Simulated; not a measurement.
System: zinc-blende ZnTe. Method: RPBE (plane waves, PAW).

Settings: plane-wave cutoff 520 eV, 10×10×10 k mesh, Fermi–Dirac smearing 0.01 eV, scalar-relativistic PAW data made under PBE.

The direct gap at Γ against volume; x = 100 ln(V/30.737 Å³). One gap is withheld.

```csv
V (Å³/atom),x,gap (eV)
28.893,-6.19,1.310
29.508,-4.08,1.214
30.123,-2.02,1.121
30.737,0.00,1.032
31.352,1.98,0.947
31.967,3.92,0.866
32.582,5.83,?
```

Task: Fit a straight line to the rows shown, give the volume deformation potential and predict the withheld gap.

Result: Means of the 6 rows: x̄ = -1.065, ȳ = 1.0817 eV. Σ(x − x̄)(y − ȳ) = -3.1448 and Σ(x − x̄)² = 71.524, so the slope is -0.0440 eV per unit of x, and dE_g/d ln V = -4.4 eV. At x = 5.83: 1.0817 + (-0.0440) × (5.83 − (-1.065)) = 0.778 eV. The run gives 0.787 eV, 0.009 eV above the line, as the curve bends the same way over all rows.

Measured, for comparison: band gap 2.43 eV (zero-point renormalisation of 40 meV (experimental, the table's column) added back here, direct; inputs from Miglio et al. (2020), arXiv:2011.12765).

Spin–orbit coupling is not included; with these elements it can move the gap by several tenths of an eV or more.
